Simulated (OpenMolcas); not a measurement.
# SCl2O2 (sulfuryl chloride): SSB-D (no dispersion term)/3-21G (Cholesky decomposition)

Wanted: a single-point energy of SCl2O2 (sulfuryl chloride). 

Program for the calculation: OpenMolcas 26.06.

2 further runs of the same task are left out: 2 set aside as unsound or not needed.

**Experimental background.**

NIST CCCBDB quotes, for the gas: dipole moment 1.81 D.

The runs below are set against these values where they give the same quantity.

**1. The system as given**

SCl2O2 has 5 atoms, charge 0, and is taken as a singlet. As SMILES, `O=S(=O)(Cl)Cl`. Geometry: relaxed at PBE0-D4/def2-TZVP.

Bond lengths: O1–S2 1.415 Å, S2–O3 1.416 Å, S2–Cl4 2.013 Å, S2–Cl5 2.013 Å. Angles: O1–S2–O3 123.0°, O1–S2–Cl4 107.8°, O1–S2–Cl5 107.8°, O3–S2–Cl4 107.8°, O3–S2–Cl5 107.8°, Cl4–S2–Cl5 100.5°.

**2. The energy at SSB-D (no dispersion term)/3-21G (Cholesky decomposition)**

job.inp reads:

```
* Cl2O2S Kohn-Sham DFT
>>> EXPORT MOLCAS_PRINT=2
&GATEWAY
BasLib=$CurrDir
Coord
5
angstrom
O        0.866100       0.300300      -1.246600
S       -0.068500       0.126800      -0.197800
O       -1.381700       0.653700      -0.241000
Cl      -0.209600      -1.845200       0.179900
Cl       0.793700       0.764400       1.505600
Basis=3-21G
Group=NoSym
&SEWARD
Low
&SCF
KSDFT=SSBD
PrOrbitals=1 1
```

The basis set 3-21G is read from a file made from the Basis Set Exchange's data (not shown).

The run is started by

```console
$ export MOLCAS_MEM=1860
$ pymolcas job.inp > job.log
```

The log of the run:

```text
--- Start Module: gateway ---
[...]
--- Stop Module: gateway /rc=_RC_ALL_IS_WELL_ ---
--- Start Module: seward ---
[...]
      Basis functions           57
--- Stop Module: seward /rc=_RC_ALL_IS_WELL_ ---
--- Start Module: scf ---
[...]
 ###    WARNING:  Find_Functional: Dispersion corrections are                ###
 ###    not implemented!                                                     ###
 ###############################################################################
[...]
       Convergence after  18 Iterations
[...]
::    Total KS-DFT energy                           -1466.8744989524
[...]
      Total spin, S                                     0.0000000000
[...]
      Total electronic charge=   66.000000
      Total            charge=   -0.000000
[...]
      Dipole Moment (debye):
      Origin of the operator (angstrom)=    0.0746   -0.1380    0.2153
                   X=  1.4268E-01               Y= -2.6501E-01               Z=  4.1074E-01           Total=  5.0921E-01
      Quadrupole Moment (debye*angstrom):
[...]
--- Stop Module: scf /rc=_RC_ALL_IS_WELL_ ---
[...]
```

Run time: 4.8 s. Hardware: 1 thread of Arm Neoverse V1, shared host; peak memory 0.091 GiB.

**3. Summary of results**

Level: SSB-D (no dispersion term)/3-21G (Cholesky decomposition).

```
     quantity           value
 total energy  -1466.87450 Eh
dipole moment          0.51 D
  HOMO energy        -8.75 eV
  LUMO energy        -4.71 eV
HOMO–LUMO gap         4.04 eV
```

What this shows: Mulliken charges run from -0.50 on O1 to +1.10 on S2; they depend strongly on the basis. Experiment gives 1.81 D for the dipole moment (NIST CCCBDB), so the computed value is 1.30 D (72 %) too low.
